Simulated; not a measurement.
System: bcc Ba. Method: PBEsol (PAW).

Settings: plane-wave cutoff 520 eV, 16×16×16 k mesh, Fermi–Dirac smearing 0.05 eV, scalar-relativistic PAW data made under PBE.

Pressure at four volumes; x = ln(V/58.298 Å³). One pressure is withheld.

```tsv
V (Å³/atom)	x	P (GPa)
54.800	-0.0619	0.588
58.298	0.0000	-0.025
60.630	0.0392	-0.362
61.796	0.0583	?
```

Problem. Pass a parabola P(x) through the three rows shown, estimate the bulk modulus and its pressure derivative near zero pressure, and predict the withheld pressure.

Solution. Slopes between the rows: (-0.025 − (0.588))/(0.0000 − (-0.0619)) = -9.90 and (-0.362 − (-0.025))/(0.0392 − (0.0000)) = -8.60 GPa. Their difference over the span 0.1011 is c = 1.30/0.1011 = 12.9 GPa, so P(x) = 0.588 + (-9.90)(x − (-0.0619)) + 12.9 (x − (-0.0619))(x − (0.0000)). At the middle row B = −dP/dx = −[-9.90 + 12.9 × 0.0619] = 9.1 GPa, and B′ = dB/dP = 2c/B = 2.8. At x = 0.0583 the parabola gives -0.512 GPa; the run gives -0.513 GPa. The Birch–Murnaghan fit to the energies at all volumes has B0 = 9.2 GPa and B′ = 2.8.

Measured, for comparison: bulk modulus 9.3 GPa (corrected for temperature and zero-point phonon effects, sources range from 9.3 to 10.6; as tabulated in Levämäki et al. (2014), arXiv:1402.3671). Computed less measured: bulk modulus -1.1 % (-1.1 % to -13 % over the range).

Spin–orbit coupling is not included.
